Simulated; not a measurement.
### Question
CuI (zinc blende, F-43m) is relaxed with plane-wave PAW r²SCAN. What lattice parameters of the conventional cell result?

### Answer
a = 6.023 Å.

### Question
Is it a metal or does it have a gap at this level?

### Answer
A gap of 1.67 eV, direct.

Measured, for comparison: gap (eV) 3.12 [temperature not stated; as given in arXiv:2211.14644] against 1.67; a (Å) 6.053 [temperature not stated; as given in arXiv:2305.18931] against 6.023. The calculation is for a static lattice.

The r²SCAN relaxation kept the symmetry of its start; phonons on a q-mesh show no instability. No spin polarisation was allowed. Scalar-relativistic: spin–orbit coupling is off unless named, which matters more the heavier the elements.

Potentials: the later of the program's two PAW sets.
